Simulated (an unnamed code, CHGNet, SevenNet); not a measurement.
## Transverse phonon frequency at L of fcc Al: levels of theory against measurement

Reference value: 140 cm⁻¹ (measured, temperature not stated, no zero-point or thermal correction; as tabulated in Savrasov and Savrasov (1996), arXiv:cond-mat/9604124).

Question: Put these levels in order of the transverse phonon frequency at L that they give for fcc Al, smallest first: CHGNet 0.3.0 (CHGNet), CHGNet-r²SCAN (CHGNet), SevenNet-0 (SevenNet), r²SCAN (unnamed code).

Answer: CHGNet 0.3.0 (34 cm⁻¹), CHGNet-r²SCAN (82 cm⁻¹), SevenNet-0 (139 cm⁻¹), r²SCAN (161 cm⁻¹)

Unless a cell is named, each level is at its own relaxed cell (CHGNet 0.3.0 16.53, CHGNet-r²SCAN 15.83, SevenNet-0 16.46, r²SCAN 15.90 Å³/atom).

Differences against the reference: CHGNet 0.3.0 -76 %, CHGNet-r²SCAN -41 %, SevenNet-0 -0.7 %, r²SCAN +15.0 %.

CHGNet 0.3.0 wrongly makes fcc Al dynamically unstable: its transverse modes at X are imaginary (43i cm⁻¹), though those at L are real.

The measured value isn't corrected to a static lattice, so vibrations enter the comparison.  Each level is taken at its own relaxed cell. The unnamed code's density-functional and Hartree–Fock values are scalar-relativistic unless marked +SOC, with PAW data made under PBE.

Machine-learned potentials (CHGNet 0.3.0, CHGNet-r²SCAN, SevenNet-0) are trained on DFT data, which may include these solids.

Differences are worked out from the printed values.
